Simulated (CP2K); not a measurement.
# C3H6O (oxetane): PBE/DZVP-MOLOPT-SR-GTH (core potential)

Aim: the vertical ionisation energy of C3H6O (oxetane) at PBE/DZVP-MOLOPT-SR-GTH (core potential), from 2 runs. 

Program for the calculation: CP2K 2026.2.

1 further run of the same task is left out (set aside as unsound or not needed).

**Measured values to compare with.**

NIST CCCBDB quotes, for the gas: dipole moment 1.94 D.

The runs below are set against these values where they give the same quantity.

## 1. Starting point

The species is C3H6O (10 atoms), meant as a singlet with charge 0. SMILES: `C1COC1`. The coordinates come from a PBE0-D4/def2-TZVP relaxation.

Bond lengths: C1–C2 1.532 Å, C2–O3 1.434 Å, C1–C4 1.532 Å, O3–C4 1.434 Å, C1–H5 1.089 Å, C1–H6 1.089 Å, C2–H7 1.095 Å, C2–H8 1.095 Å, C4–H9 1.095 Å, C4–H10 1.095 Å. Some angles: C1–C2–O3 91.9°, C2–C1–C4 84.4°, C2–O3–C4 91.7°, C1–C4–O3 91.9°, C1–C2–H7 115.7°, C1–C2–H8 115.8°, O3–C2–H7 111.7°, O3–C2–H8 111.8°, C2–C1–H5 115.3°, C2–C1–H6 115.5°.

## 2. The energy at PBE/DZVP-MOLOPT-SR-GTH (core potential)

Contents of gas.inp:

```
&FORCE_EVAL
 METHOD QUICKSTEP
 &DFT
  BASIS_SET_FILE_NAME BASIS_MOLOPT
  POTENTIAL_FILE_NAME GTH_POTENTIALS
  CHARGE 0
  MULTIPLICITY 1
  &QS
   METHOD GPW
   EPS_DEFAULT 1.0E-10
  &END QS
  # real-space grids
  &MGRID
   CUTOFF 400
   REL_CUTOFF 50
   NGRIDS 4
  &END MGRID
  # no periodic images
  &POISSON
   PERIODIC NONE
   POISSON_SOLVER MULTIPOLE
  &END POISSON
  # self-consistent field
  &SCF
   SCF_GUESS ATOMIC
   EPS_SCF 1.0E-06
   MAX_SCF 100
   ADDED_MOS 10
   &DIAGONALIZATION
    ALGORITHM STANDARD
   &END DIAGONALIZATION
   &MIXING
    METHOD PULAY_MIXING
    ALPHA 0.2
    NBUFFER 8
   &END MIXING
  &END SCF
  # functional
  &XC
   &XC_FUNCTIONAL PBE
   &END XC_FUNCTIONAL
  &END XC
  &PRINT
   &MOMENTS
    PERIODIC F
    REFERENCE COM
    MAX_MOMENT 1
   &END MOMENTS
   &MO ON
    ENERGIES T
    OCCUPATION_NUMBERS T
    NDIGITS 6
    &EACH
     QS_SCF 0
    &END EACH
    ADD_LAST NUMERIC
   &END MO
   &HIRSHFELD OFF
   &END HIRSHFELD
  &END PRINT
 &END DFT
 # atoms, cell and kinds
 &SUBSYS
  &CELL
   ABC [angstrom] 9.6 9.6 9
   PERIODIC NONE
  &END CELL
  &COORD
   C      4.039830     5.589130     4.445470
   C      4.219580     4.074290     4.581930
   O      5.647240     4.199410     4.630490
   C      5.568990     5.627150     4.522480
   H      3.613770     5.923210     3.500540
   H      3.517100     6.074880     5.268110
   H      3.819830     3.630050     5.499460
   H      3.893180     3.475790     3.725320
   H      5.987190     6.124210     5.403970
   H      6.082900     5.995680     3.628830
  &END COORD
  &KIND C
   BASIS_SET DZVP-MOLOPT-SR-GTH-q4
   POTENTIAL GTH-PBE-q4
  &END KIND
  &KIND O
   BASIS_SET DZVP-MOLOPT-SR-GTH-q6
   POTENTIAL GTH-PBE-q6
  &END KIND
  &KIND H
   BASIS_SET DZVP-MOLOPT-SR-GTH-q1
   POTENTIAL GTH-PBE-q1
  &END KIND
 &END SUBSYS
&END FORCE_EVAL
&GLOBAL
 PROJECT_NAME gas
 RUN_TYPE ENERGY
 PRINT_LEVEL MEDIUM
&END GLOBAL
```

On the command line:

```sh
$ OMP_NUM_THREADS=1 cp2k.psmp gas.inp > gas.out
```

Log:

```text
CP2K| version string:                                       CP2K version 2026.2
 CP2K| Input file name                                                   gas.inp

 GLOBAL| Basis set file name                                        BASIS_MOLOPT
 GLOBAL| Potential file name                                      GTH_POTENTIALS
 GLOBAL| Coordinate file name                                      __STD_INPUT__
 GLOBAL| Method name                                                        CP2K
 GLOBAL| Project name                                                        gas
 GLOBAL| Run type                                                         ENERGY
 GLOBAL| FFT library                                                       FFTW3
 GLOBAL| Diagonalization library                                       ScaLAPACK
 GLOBAL| Global print level                                               MEDIUM
 GLOBAL| Total number of message passing processes                             1
 GLOBAL| Number of threads for this process                                    1
 GLOBAL| CPU model name                                                  UNKNOWN

 CELL| Volume [angstrom^3]:                                           829.440000
 CELL| Vector a [angstrom]:       9.600     0.000     0.000   |a| =     9.600000
 CELL| Vector b [angstrom]:       0.000     9.600     0.000   |b| =     9.600000
 CELL| Vector c [angstrom]:       0.000     0.000     9.000   |c| =     9.000000
 CELL| Angle (b,c), alpha [degree]:                                    90.000000
 CELL| Angle (a,c), beta  [degree]:                                    90.000000
 CELL| Angle (a,b), gamma [degree]:                                    90.000000
 CELL| Numerically orthorhombic:                                             YES
 CELL| Periodicity                                                          NONE

 GENERATE|  Preliminary Number of Bonds generated:                             0
 GENERATE|  Achieved consistency in connectivity generation.

 PW_GRID| Information for grid number                                          1
 PW_GRID| Cutoff [a.u.]                                                     34.5
 PW_GRID| spherical cutoff:                                                   NO
 PW_GRID|   Bounds   1              0      49                Points:          50
 PW_GRID|   Bounds   2              0      49                Points:          50
 PW_GRID|   Bounds   3              0      49                Points:          50
 PW_GRID| Volume element (a.u.^3)  0.4478E-01     Volume (a.u.^3)      5597.3386
 PW_GRID| Grid span                                                    HALFSPACE

 DFT| Spin restricted Kohn-Sham (RKS) calculation                            RKS
 DFT| Multiplicity                                                             1
 DFT| Number of spin states                                                    1
 DFT| Charge                                                                   0
 DFT| Self-interaction correction (SIC)                                       NO
 DFT| Cutoffs: density                                              1.000000E-10
 DFT|          gradient                                             1.000000E-10
 DFT|          tau                                                  1.000000E-10
 DFT|          cutoff_smoothing_range                               0.000000E+00
 DFT| XC density smoothing                                                  NONE
 DFT| XC derivatives                                                          PW

 FUNCTIONAL| PBE:

 QS| Method:                                                                 GPW
 QS| Density plane wave grid type                        NON-SPHERICAL FULLSPACE
 QS| Number of grid levels:                                                    4
 QS| Density cutoff [a.u.]:                                                200.0
 QS| Multi grid cutoff [a.u.]: 1) grid level                               200.0
 QS|                           2) grid level                                66.7
 QS|                           3) grid level                                22.2
 QS|                           4) grid level                                 7.4
 QS| Grid level progression factor:                                          3.0
 QS| Relative density cutoff [a.u.]:                                        25.0
 QS| Interaction thresholds: eps_pgf_orb:                                1.0E-05
 QS|                         eps_filter_matrix:                          0.0E+00
 QS|                         eps_core_charge:                            1.0E-12
 QS|                         eps_rho_gspace:                             1.0E-10
 QS|                         eps_rho_rspace:                             1.0E-10
 QS|                         eps_gvg_rspace:                             1.0E-05
 QS|                         eps_ppl:                                    1.0E-02
 QS|                         eps_ppnl:                                   1.0E-07

 ATOMIC KIND INFORMATION

  1. Atomic kind: C                                     Number of atoms:       3

     Orbital Basis Set                                     DZVP-MOLOPT-SR-GTH-q4

       Number of orbital shell sets:                                           1
       Number of orbital shells:                                               5
       Number of primitive Cartesian functions:                                5
[... 129 lines left out ...]
  Step     Update method      Time    Convergence         Total energy    Change
[... 1 line left out ...]
  Decoupling Energy:                                              -0.0000006964
[... 1 line left out ...]
  Decoupling Energy:                                               0.0000032901
[... 1 line left out ...]
  Decoupling Energy:                                               0.0001048432
[... 1 line left out ...]
  Decoupling Energy:                                               0.0001320433
[... 1 line left out ...]
  Decoupling Energy:                                               0.0001467144
[... 1 line left out ...]
  Decoupling Energy:                                               0.0001571813
[... 1 line left out ...]
  Decoupling Energy:                                               0.0001668306
[... 1 line left out ...]
  Decoupling Energy:                                               0.0001713855
[... 1 line left out ...]
  Decoupling Energy:                                               0.0001768361
[... 1 line left out ...]
  Decoupling Energy:                                               0.0001778797
[... 1 line left out ...]
  Decoupling Energy:                                               0.0001783643
[... 1 line left out ...]
  Decoupling Energy:                                               0.0001783711
[... 1 line left out ...]
  Decoupling Energy:                                               0.0001784149
[... 1 line left out ...]
  Decoupling Energy:                                               0.0001784120
[... 1 line left out ...]
  Decoupling Energy:                                               0.0001784129
[... 2 lines left out ...]
  *** SCF run converged in    15 steps ***

  Electronic density on regular grids:        -24.0000000004       -0.0000000004
  Core density on regular grids:               23.9999999985       -0.0000000015
  Total charge density on r-space grids:       -0.0000000020
  Total charge density g-space grids:          -0.0000000020

  Overlap energy of the core charge distribution:               0.00000175802443
  Self energy of the core charge distribution:                -89.99407461251086
  Core Hamiltonian energy:                                     27.57243640531144
  Hartree energy:                                              36.75424552616759
  Exchange-correlation energy:                                -10.93982991667753

  Total energy:                                               -36.60722083968491

 MO| EIGENVALUES AND OCCUPATION NUMBERS
 MO|
 MO|  Index      Eigenvalue [a.u.]        Eigenvalue [eV]             Occupation
 MO|      1              -0.960358             -26.132670               2.000000
 MO|      2              -0.674935             -18.365907               2.000000
 MO|      3              -0.626092             -17.036819               2.000000
[... 18 lines of this table left out ...]
 MO|     22               0.268798               7.314363               0.000000
 MO| Sum:                                                              24.000000
 MO| E(Fermi):           -0.200456 a.u.         -5.454677 eV
 MO| Band gap:            0.245295 a.u.          6.674828 eV

 !-----------------------------------------------------------------------------!
                     Mulliken Population Analysis

 #  Atom  Element  Kind  Atomic population                           Net charge
       1     C        1          4.170722                             -0.170722
       2     C        1          4.061256                             -0.061256
       3     O        2          6.202605                             -0.202605
[... 6 lines of this table left out ...]
      10     H        3          0.917752                              0.082248
 # Total charge                             24.000000                 -0.000000

 !-----------------------------------------------------------------------------!

 ELECTRIC/MAGNETIC MOMENTS
  Reference Point [Bohr]              9.22650590      9.18555290      8.59205028
  Charges
    Electronic=    -24.00000000    Core=    24.00000000    Total=    -0.00000000
  Dipoles are based on the traditional operator.
  Dipole moment [Debye]
    X= -0.1381491E+01 Y=  0.1193140E+01 Z= -0.1474964E+00  Total=      1.8313537

 ENERGY| Total FORCE_EVAL ( QS ) energy [hartree]            -36.607220839684913

 MEMORY| Estimated peak process memory [MiB]                                1230

 -------------------------------------------------------------------------------
 ----                             MULTIGRID INFO                            ----
 -------------------------------------------------------------------------------
 count for grid        1:          10616          cutoff [a.u.]          200.00
 count for grid        2:           4549          cutoff [a.u.]           66.67
 count for grid        3:           2517          cutoff [a.u.]           22.22
 count for grid        4:            694          cutoff [a.u.]            7.41
 total gridlevel count  :          18376

 -------------------------------------------------------------------------------
 -                                                                             -
 -                                T I M I N G                                  -
 -                                                                             -
 -------------------------------------------------------------------------------
 SUBROUTINE                       CALLS  ASD         SELF TIME        TOTAL TIME
                                MAXIMUM       AVERAGE  MAXIMUM  AVERAGE  MAXIMUM
 CP2K                                 1  1.0    0.098    0.098   15.707   15.707
 qs_energies                          1  2.0    0.000    0.000   15.179   15.179
 scf_env_do_scf                       1  3.0    0.000    0.000   14.809   14.809
 scf_env_do_scf_inner_loop           15  4.0    0.001    0.001   14.809   14.809
 qs_ks_update_qs_env                 15  5.0    0.000    0.000   11.744   11.744
 rebuild_ks_matrix                   15  6.0    0.000    0.000   11.743   11.743
 qs_ks_build_kohn_sham_matrix        15  7.0    0.002    0.002   11.743   11.743
 qs_vxc_create                       15  8.0    0.000    0.000    8.912    8.912
 xc_vxc_pw_create                    15  9.0    0.119    0.119    8.912    8.912
 fft_wrap_pw1pw2                    275 10.1    0.004    0.004    7.029    7.029
 fft_wrap_pw1pw2_200                182 11.4    0.067    0.067    6.804    6.804
 xc_rho_set_and_dset_create          15 10.0    0.079    0.079    5.898    5.898
 xc_functional_eval                  15 11.0    0.000    0.000    4.228    4.228
 pbe_lda_eval                        15 12.0    4.228    4.228    4.228    4.228
 fft3d_s                            276 12.0    4.217    4.217    4.224    4.224
 -------------------------------------------------------------------------------

 -------------------------------------------------------------------------------
```

Wall time 16 s (1 thread of Arm Neoverse V2, shared host); peak memory 1.2 GiB.

(Continued in part 2 of 2.)
